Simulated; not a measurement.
# AlSi (doublet): correlated methods under varied settings at distance Si1–Al2 = 2.579 Å, part 2 of 2

Gaussian basis; the settings change from run to run. The steps go on from the part before.

### Step 5. CASSCF(5,4)/STO-3G

in.yaml reads:

```yaml
crystal:
  periodic: [false, false, false]
  atoms:
    - {symbol: Si, position_ang: [0.000000, 0.000000, 0.000000]}
    - {symbol: Al, position_ang: [0.000000, 0.000000, 2.579000]}
basis:
  gaussian: {orbitals: STO-3G}
magnetization: {spin_polarized: false, initial_magnetization: 1}
correlation: {active_space: {window: {electrons: 5, orbitals: 4}, states: [{multiplicity: 2, weights: [1, 0.5, 1, 1]}, {multiplicity: 4, weights: [1]}], root: 3}}
output: {forces: true}
```

Command:

```
$ dft run in.yaml --threads 1 --pin off --events-out ev --progress --plain --max-ram 2393MiB
```

Log:

```text
Functional definition: HF
  name "HF"
  cite "Fock, Z. Phys. 61, 126 (1930) doi:10.1007/BF01340294"
  parent pbe
  exchange = exact_x
  correlation = 0
282 factors; integrals over basis functions are off by at most 2.4e-8 eV
mean field evaluation 1: about -14269.1376 eV, gradient 7.5e0 eV
mean field evaluation 2: about -14269.1423 eV, gradient 7.5e0 eV
mean field evaluation 4: about -14269.5711 eV, gradient 6.5e-1 eV
mean field evaluation 8: about -14269.5745 eV, gradient 3.5e-7 eV
mean field evaluation 16: about -14258.5800 eV, gradient 3.3e-3 eV
mean field evaluation 32: about -14267.9582 eV, gradient 5.6e-7 eV
mean field evaluation 64: about -14269.0572 eV, gradient 4.1e0 eV
mean field evaluation 96: about -14267.9542 eV, gradient 3.1e-2 eV
mean field -14269.57447442 eV, -524.3971896700 hartree, gradient 4.7e-6 eV, S^2 0.750000; 9 other end points of the search recorded, 0 dependent functions left out
reference -14269.57447442 eV, -524.3971896700 hartree; 14, 13 occupied and 4, 5 virtual orbitals, 282 factors
state -14269.82598713 eV, -524.4064325915 hartree
state -14269.81162662 eV, -524.4059048524 hartree
state -14268.78023235 eV, -524.3680018122 hartree
state -14268.49109925 eV, -524.3573763667 hartree
state -14270.43344070 eV, -524.4287560986 hartree
the calculation of the forces begins
Total energy: -14268.49109925 eV, -524.3573763667 hartree
Atom 0 at     0.000000     0.000000     0.000000 Å, force     0.000000    -0.000000     2.848727 eV/Å
Atom 1 at     0.000000     0.000000     2.579000 Å, force    -0.000000     0.000000    -2.848727 eV/Å
Dipole moment:    -0.000000     0.000000     0.793846 e Å
```

Run time: 5 s. Hardware: 1 thread of AMD EPYC, shared host.

From the report: 24 determinants; active occupations (of the averaged states) 1.99, 1.33, 0.88, 0.80.

### Step 6. CASSCF(7,4)/6-31++G**

in.yaml reads:

```yaml
crystal:
  periodic: [false, false, false]
  atoms:
    - {symbol: Si, position_ang: [0.000000, 0.000000, 0.000000]}
    - {symbol: Al, position_ang: [0.000000, 0.000000, 2.579000]}
basis:
  gaussian: {orbitals: "6-31++G**"}
magnetization: {spin_polarized: false, initial_magnetization: 1}
correlation: {active_space: {window: {electrons: 7, orbitals: 4}, states: [{multiplicity: 2, weights: [1, 0.5, 1]}], root: 2}}
```

Same command.

Log:

```text
Functional definition: HF
  name "HF"
  cite "Fock, Z. Phys. 61, 126 (1930) doi:10.1007/BF01340294"
  parent pbe
  exchange = exact_x
  correlation = 0
666 factors; integrals over basis functions are off by at most 1.8e-7 eV
mean field evaluation 1: about -14439.5983 eV, gradient 7.9e0 eV
mean field evaluation 2: about -14439.6108 eV, gradient 7.9e0 eV
mean field evaluation 4: about -14440.1553 eV, gradient 1.3e0 eV
mean field evaluation 8: about -14440.2043 eV, gradient 1.7e-1 eV
mean field evaluation 16: about -14440.3172 eV, gradient 8.6e-1 eV
mean field evaluation 32: about -14441.2781 eV, gradient 2.1e-6 eV
mean field evaluation 64: about -14440.7366 eV, gradient 1.3e-3 eV
mean field evaluation 96: about -14439.9777 eV, gradient 8.0e0 eV
mean field evaluation 128: about -14440.7093 eV, gradient 1.4e0 eV
mean field evaluation 160: about -14441.2830 eV, gradient 1.3e-1 eV
mean field evaluation 192: about -14440.2048 eV, gradient 1.4e-1 eV
mean field -14441.27805842 eV, -530.7071799972 hartree, gradient 2.5e-6 eV, S^2 0.750000; 16 other end points of the search recorded, 0 dependent functions left out
reference -14441.27805842 eV, -530.7071799972 hartree; 14, 13 occupied and 32, 33 virtual orbitals, 666 factors
state -14441.05540595 eV, -530.6989976698 hartree
state -14440.69722341 eV, -530.6858347043 hartree
state -14436.50847095 eV, -530.5319008904 hartree
Total energy: -14436.50847095 eV, -530.5319008904 hartree
```

Run time: 23 s. Hardware: 1 thread of AMD EPYC, shared host.

From the report: 4 determinants; active occupations (of the averaged states) 2.00, 1.80, 1.60, 1.60.

### Step 7. CCSD on ROHF/pcseg-2

in.yaml reads:

```yaml
crystal:
  periodic: [false, false, false]
  atoms:
    - {symbol: Si, position_ang: [0.000000, 0.000000, 0.000000]}
    - {symbol: Al, position_ang: [0.000000, 0.000000, 2.579000]}
basis:
  gaussian: {orbitals: pcseg-2, fitting: {mean_field: def2-universal-jkfit}}
magnetization: {spin_polarized: false, initial_magnetization: 1}
correlation: {method: ccsd, electrons: valence, diis_vectors: 2}
```

Same command.

Log:

```text
Functional definition: HF
  name "HF"
  cite "Fock, Z. Phys. 61, 126 (1930) doi:10.1007/BF01340294"
  parent pbe
  exchange = exact_x
  correlation = 0
256 factors; integrals over basis functions are off by at most 7.9e-1 eV
mean field evaluation 1: about -14440.4242 eV, gradient 8.6e0 eV
mean field evaluation 2: about -14440.6096 eV, gradient 7.2e0 eV
mean field evaluation 4: about -14440.9838 eV, gradient 6.8e-1 eV
mean field evaluation 8: about -14441.0074 eV, gradient 1.9e-5 eV
mean field evaluation 16: about -14442.0074 eV, gradient 7.9e-2 eV
mean field evaluation 32: about -14441.0070 eV, gradient 7.7e-2 eV
mean field evaluation 64: about -14441.9988 eV, gradient 3.9e-1 eV
mean field evaluation 96: about -14441.9574 eV, gradient 9.3e-1 eV
mean field evaluation 128: about -14441.4881 eV, gradient 9.5e-1 eV
mean field evaluation 160: about -14441.0069 eV, gradient 9.3e-2 eV
mean field evaluation 192: about -14439.1196 eV, gradient 4.1e-1 eV
mean field evaluation 224: about -14438.6413 eV, gradient 8.8e-1 eV
mean field evaluation 256: about -14441.5124 eV, gradient 9.9e-2 eV
mean field evaluation 288: about -14439.1235 eV, gradient 3.4e-4 eV
mean field evaluation 320: about -14438.6392 eV, gradient 4.2e0 eV
mean field evaluation 352: about -14442.0079 eV, gradient 1.4e-3 eV
mean field evaluation 384: about -14438.7134 eV, gradient 6.4e0 eV
mean field evaluation 416: about -14439.1235 eV, gradient 1.5e-2 eV
mean field evaluation 448: about -14441.5129 eV, gradient 1.5e-6 eV
mean field evaluation 480: about -14442.0079 eV, gradient 4.8e-4 eV
mean field evaluation 512: about -14438.6329 eV, gradient 3.1e-1 eV
mean field evaluation 544: about -14436.3192 eV, gradient 4.7e0 eV
mean field evaluation 576: about -14438.6397 eV, gradient 1.4e0 eV
mean field -14442.00789377 eV, -530.7340009516 hartree, gradient 2.6e-6 eV, S^2 0.750000; 18 other end points of the search recorded, 0 dependent functions left out
mean field evaluation 608: about -14441.8278 eV, gradient 4.4e-2 eV
mean field evaluation 640: about -14442.3339 eV, gradient 4.8e0 eV
mean field evaluation 672: about -14441.4884 eV, gradient 4.1e0 eV
mean field evaluation 704: about -14442.8500 eV, gradient 4.3e-1 eV
mean field evaluation 736: about -14440.7281 eV, gradient 7.3e-1 eV
mean field evaluation 768: about -14441.7950 eV, gradient 1.2e0 eV
mean field evaluation 800: about -14441.3075 eV, gradient 1.4e0 eV
mean field evaluation 832: about -14442.8414 eV, gradient 6.3e-1 eV
mean field evaluation 864: about -14442.7399 eV, gradient 1.2e0 eV
mean field evaluation 896: about -14441.7636 eV, gradient 2.7e-1 eV
mean field evaluation 928: about -14442.0072 eV, gradient 5.4e-2 eV
mean field evaluation 960: about -14441.3311 eV, gradient 4.9e0 eV
determinant -14442.00789377 eV, -530.7340009516 hartree, with singles and doubles -14445.98612466 eV, -530.8801982403 hartree
determinant -14441.51288507 eV, -530.7158097174 hartree, with singles and doubles -14445.74456585 eV, -530.8713211176 hartree
determinant -14441.00735085 eV, -530.6972316773 hartree, with singles and doubles -14445.52719516 eV, -530.8633328920 hartree
determinant -14439.12349125 eV, -530.6280011142 hartree, with singles and doubles -14443.22945061 eV, -530.7788923376 hartree
determinant -14438.63260410 eV, -530.6099613439 hartree, with singles and doubles -14442.81235005 eV, -530.7635641745 hartree
determinant -14442.00789377 eV, -530.7340009516 hartree, with singles and doubles -14445.92629119 eV, -530.8779994007 hartree
determinant -14441.51288507 eV, -530.7158097174 hartree, with singles and doubles -14445.67884180 eV, -530.8689058035 hartree
determinant -14441.00735085 eV, -530.6972316773 hartree, with singles and doubles -14445.46717677 eV, -530.8611272571 hartree
unrestricted determinant -14442.86010953 eV, -530.7653193029 hartree, S^2 1.8880
10 core orbitals not correlated: weight in the atoms' cores, before any rotation towards them, 1.000 or more for the frozen orbitals, at most 0.000 for the correlated occupied ones
reference -14442.00789377 eV, -530.7340009516 hartree; 4, 3 occupied and 54, 55 virtual orbitals, 256 factors
second order -2.99491963 eV of doubles, -0.04577714 eV of singles
cycle   1  -3.91839504 eV  change    2.4e-6 eV  update   4.9e-6
Total energy: -14445.92628881 eV, -530.8779993133 hartree
```

It took 1.9 min on 1 thread of AMD EPYC, shared host.

From the report: correlation -3.9184 eV; T1 0.024; largest double amplitude 0.11.

### Step 8. HF/aug-cc-pVDZ

in.yaml reads:

```yaml
crystal:
  periodic: [false, false, false]
  atoms:
    - {symbol: Si, position_ang: [0.000000, 0.000000, 0.000000]}
    - {symbol: Al, position_ang: [0.000000, 0.000000, 2.579000]}
basis:
  gaussian: {orbitals: aug-cc-pVDZ}
magnetization: {spin_polarized: true, initial_magnetization: 1}
hamiltonian: {xc: hf}
output: {orbitals: {seedname: orbitals}}
```

Launched as before.

Log:

```text
Functional definition: HF
  name "HF"
  cite "Fock, Z. Phys. 61, 126 (1930) doi:10.1007/BF01340294"
  parent pbe
  exchange = exact_x
  correlation = 0
553 factors; integrals over basis functions are off by at most 5.1e-4 eV
mean field evaluation 1: about -14440.6294 eV, gradient 6.0e0 eV
mean field evaluation 2: about -14440.6295 eV, gradient 6.0e0 eV
mean field evaluation 4: about -14441.2521 eV, gradient 1.0e0 eV
mean field evaluation 8: about -14441.2924 eV, gradient 4.5e-1 eV
mean field evaluation 16: about -14441.9818 eV, gradient 1.7e-5 eV
mean field evaluation 32: about -14443.1043 eV, gradient 1.0e-2 eV
mean field evaluation 64: about -14441.5703 eV, gradient 2.1e0 eV
mean field evaluation 96: about -14441.9798 eV, gradient 6.5e-2 eV
mean field evaluation 128: about -14442.9397 eV, gradient 1.7e-1 eV
mean field evaluation 160: about -14443.1024 eV, gradient 9.6e-3 eV
mean field evaluation 192: about -14438.7645 eV, gradient 2.3e0 eV
mean field evaluation 224: about -14441.4073 eV, gradient 4.1e0 eV
mean field evaluation 256: about -14441.7205 eV, gradient 2.4e0 eV
mean field evaluation 288: about -14443.0533 eV, gradient 2.0e-1 eV
mean field evaluation 320: about -14442.5317 eV, gradient 8.0e-1 eV
mean field evaluation 352: about -14441.2520 eV, gradient 1.0e0 eV
mean field evaluation 384: about -14443.0564 eV, gradient 1.1e0 eV
mean field evaluation 416: about -14442.8832 eV, gradient 9.0e-1 eV
mean field evaluation 448: about -14443.1032 eV, gradient 1.2e-1 eV
mean field evaluation 480: about -14441.3019 eV, gradient 1.0e-5 eV
mean field evaluation 512: about -14441.8931 eV, gradient 6.4e-1 eV
mean field evaluation 544: about -14429.8319 eV, gradient 1.1e1 eV
mean field -14443.10459528 eV, -530.7743039885 hartree, gradient 2.0e-6 eV, S^2 1.857288; 11 other end points of the search recorded, 0 dependent functions left out
reference -14443.10459528 eV, -530.7743039885 hartree; 14, 13 occupied and 40, 41 virtual orbitals, 553 factors
Total energy: -14443.10459528 eV, -530.7743039885 hartree
```

Wall time 44 s (1 thread of AMD EPYC, shared host).

From the report: ⟨S²⟩ of the determinant 1.857 (pure doublet: 0.75). The determinant is far from a pure spin state, so its energy mixes those of several spin states (harmless only where they are near-degenerate, as at dissociation).

### Step 9. CASSCF(3,6)/6-31G*

in.yaml reads:

```yaml
crystal:
  periodic: [false, false, false]
  atoms:
    - {symbol: Si, position_ang: [0.000000, 0.000000, 0.000000]}
    - {symbol: Al, position_ang: [0.000000, 0.000000, 2.579000]}
basis:
  gaussian: {orbitals: "6-31G*"}
magnetization: {spin_polarized: false, initial_magnetization: 1}
correlation: {active_space: {window: {electrons: 3, orbitals: 6}}}
```

Same command.

Log:

```text
Functional definition: HF
  name "HF"
  cite "Fock, Z. Phys. 61, 126 (1930) doi:10.1007/BF01340294"
  parent pbe
  exchange = exact_x
  correlation = 0
330 factors; integrals over basis functions are off by at most 9.0e-4 eV
mean field evaluation 1: about -14439.5689 eV, gradient 7.8e0 eV
mean field evaluation 2: about -14439.6086 eV, gradient 7.9e0 eV
mean field evaluation 4: about -14440.1294 eV, gradient 1.2e0 eV
mean field evaluation 8: about -14440.1769 eV, gradient 1.8e-1 eV
mean field evaluation 16: about -14440.2886 eV, gradient 8.4e-1 eV
mean field evaluation 32: about -14441.2397 eV, gradient 2.6e-6 eV
mean field evaluation 64: about -14440.7037 eV, gradient 1.6e-3 eV
mean field evaluation 96: about -14441.0725 eV, gradient 3.0e0 eV
mean field evaluation 128: about -14441.2340 eV, gradient 3.2e-1 eV
mean field evaluation 160: about -14441.0646 eV, gradient 4.3e0 eV
mean field evaluation 192: about -14440.1691 eV, gradient 4.3e-1 eV
mean field -14441.23974727 eV, -530.7057720884 hartree, gradient 6.7e-6 eV, S^2 0.750000; 16 other end points of the search recorded, 0 dependent functions left out
reference -14441.23974727 eV, -530.7057720884 hartree; 14, 13 occupied and 24, 25 virtual orbitals, 330 factors
state -14442.18429349 eV, -530.7404835218 hartree
Total energy: -14442.18429349 eV, -530.7404835218 hartree
```

It took 22 s on 1 thread of AMD EPYC, shared host.

From the report: 90 determinants; active occupations 1.87, 1.00, 0.06, 0.05, 0.01, 0.00.

### Step 10. CCSDT(Q)/B/6-31G*

Edit in.yaml of step 9 so:

```diff
@@ -8,2 +8,3 @@
 magnetization: {spin_polarized: false, initial_magnetization: 1}
-correlation: {active_space: {window: {electrons: 3, orbitals: 6}}}
+hamiltonian: {xc: {name: PBE0}}
+correlation: {method: ccsdt_q_b, electrons: outside_noble_gas}
```

The command is unchanged.

Log:

```text
Functional definition: PBE0
  name "PBE0"
  cite "Adamo & Barone, J. Chem. Phys. 110, 6158 (1999) doi:10.1063/1.478522"
  cite "Perdew, Burke & Ernzerhof, Phys. Rev. Lett. 77, 3865 (1996) doi:10.1103/PhysRevLett.77.3865"
  parent pbe
  parameter a = 0.25
  parameter kappa = 0.804
  parameter beta = 0.06672455060314922
  exchange = (1 - a)*pbe_x(kappa = kappa, mu = beta*pi^2/3) + a*exact_x
  correlation = pbe_c(beta = beta)
587 factors; integrals over basis functions are off by at most 7.9e-8 eV
mean field evaluation 1: about -14461.3433 eV, gradient 1.5e1 eV
mean field evaluation 2: about -14461.3619 eV, gradient 1.4e1 eV
mean field evaluation 4: about -14463.0178 eV, gradient 4.3e0 eV
mean field evaluation 8: about -14463.1563 eV, gradient 4.7e-2 eV
mean field evaluation 16: about -14463.1563 eV, gradient 3.0e-5 eV
mean field evaluation 32: about -14463.3207 eV, gradient 1.9e-3 eV
mean field evaluation 64: about -14463.3207 eV, gradient 3.1e-6 eV
mean field evaluation 96: about -14463.3074 eV, gradient 4.5e-1 eV
mean field evaluation 128: about -14463.3204 eV, gradient 1.4e-1 eV
mean field evaluation 160: about -14460.5576 eV, gradient 1.1e-1 eV
mean field -14463.32071647 eV, -531.5172327393 hartree, gradient 9.0e-7 eV, S^2 0.750000; 12 other end points of the search recorded, 0 dependent functions left out
mean field evaluation 192: about -14440.7536 eV, gradient 1.3e0 eV
unrestricted determinant -14441.05610778 eV, -530.6990234615 hartree, S^2 2.0486
10 core orbitals not correlated: weight in the atoms' cores, before any rotation towards them, 1.000 or more for the frozen orbitals, at most 0.000 for the correlated occupied ones
reference -14441.02944500 eV, -530.6980436225 hartree; 4, 3 occupied and 24, 25 virtual orbitals, 587 factors
second order -2.66604164 eV of doubles, -0.12800364 eV of singles
cycle   1  -3.30424364 eV  change   -5.1e-1 eV  update   8.7e-2
cycle   2  -3.66885743 eV  change   -3.6e-1 eV  update   4.3e-2
cycle   3  -3.73268875 eV  change   -6.4e-2 eV  update   2.0e-2
cycle   4  -3.73662153 eV  change   -3.9e-3 eV  update   1.1e-2
cycle   5  -3.74142051 eV  change   -4.8e-3 eV  update   8.7e-3
cycle   6  -3.74510908 eV  change   -3.7e-3 eV  update   8.0e-3
cycle   7  -3.74929336 eV  change   -4.2e-3 eV  update   6.9e-3
cycle   8  -3.75905381 eV  change   -9.8e-3 eV  update   6.0e-3
cycle   9  -3.76837739 eV  change   -9.3e-3 eV  update   4.6e-3
cycle  10  -3.77081886 eV  change   -2.4e-3 eV  update   3.3e-3
cycle  11  -3.77484493 eV  change   -4.0e-3 eV  update   2.0e-3
cycle  12  -3.77685842 eV  change   -2.0e-3 eV  update   1.2e-3
cycle  13  -3.77752630 eV  change   -6.7e-4 eV  update   6.5e-4
cycle  14  -3.77780724 eV  change   -2.8e-4 eV  update   4.3e-4
cycle  15  -3.77765794 eV  change    1.5e-4 eV  update   3.0e-4
cycle  16  -3.77751796 eV  change    1.4e-4 eV  update   1.9e-4
cycle  17  -3.77756340 eV  change   -4.5e-5 eV  update   1.3e-4
cycle  18  -3.77757166 eV  change   -8.3e-6 eV  update   8.6e-5
cycle  19  -3.77762983 eV  change   -5.8e-5 eV  update   5.7e-5
cycle  20  -3.77763611 eV  change   -6.3e-6 eV  update   3.9e-5
cycle  21  -3.77761609 eV  change    2.0e-5 eV  update   2.8e-5
cycle  22  -3.77761049 eV  change    5.6e-6 eV  update   2.1e-5
cycle  23  -3.77761204 eV  change   -1.6e-6 eV  update   1.5e-5
cycle  24  -3.77761847 eV  change   -6.4e-6 eV  update   9.7e-6
cycle  25  -3.77762587 eV  change   -7.4e-6 eV  update   5.6e-6
cycle  26  -3.77762786 eV  change   -2.0e-6 eV  update   2.9e-6
cycle  27  -3.77762827 eV  change   -4.2e-7 eV  update   1.7e-6
cycle  28  -3.77762886 eV  change   -5.9e-7 eV  update   1.1e-6
cycle  29  -3.77762896 eV  change   -1.0e-7 eV  update   8.5e-7
cycle  30  -3.77762973 eV  change   -7.7e-7 eV  update   7.3e-7
cycle  31  -3.77763033 eV  change   -5.9e-7 eV  update   6.0e-7
cycle  32  -3.77763083 eV  change   -5.1e-7 eV  update   4.9e-7
cycle  33  -3.77763092 eV  change   -8.6e-8 eV  update   3.8e-7
perturbative correction -0.01718848 eV, -0.0006316650 hartree
Total energy: -14444.82426440 eV, -530.8375006633 hartree
```

It took 67 s on 1 thread of AMD EPYC, shared host.

From the report: correlation -3.7948 eV; T1 0.016; largest double amplitude 0.34. The orbitals are Kohn-Sham ones, so correlation energy and T1 don't compare with those on Hartree-Fock orbitals.

### Step 11. All runs side by side

```
                                               level         correlated  functions  energy (eV)     time
                       BCCD/6-31G (on PBE0 orbitals)  outside noble gas         26  -14442.7534    3.7 s
                               MP2 on UHF/def2-mTZVP  outside noble gas         44  -14444.9106     28 s
                   CCSD(T)/cc-pVDZ (on PBE orbitals)  outside noble gas         36  -14446.0020     22 s
   CASSCF(5,4)/STO-3G (excited root 3 of an average)                            18  -14268.4911      5 s
CASSCF(7,4)/6-31++G** (excited root 2 of an average)                            46  -14436.5085     23 s
                                CCSD on ROHF/pcseg-2            valence         68  -14445.9263  1.9 min
                                      HF/aug-cc-pVDZ                            54  -14443.1046     44 s
                                  CASSCF(3,6)/6-31G*                            38  -14442.1843     22 s
                CCSDT(Q)/B/6-31G* (on PBE0 orbitals)  outside noble gas         38  -14444.8243     67 s
```

### Step 12. Results

The summary covers parts 1 to 2.

| quantity | value |
| --- | --- |
| runs | 9 |
| quickest | BCCD/6-31G (on PBE0 orbitals), 3.7 s |
| slowest | CCSD on ROHF/pcseg-2, 1.9 min |

In words: Total energies in different bases, with other cores or another treatment of relativity can't be set against each other. CCSD on ROHF/pcseg-2 took 30 times as long as BCCD/6-31G (on PBE0 orbitals); the jobs differ in more than the method.
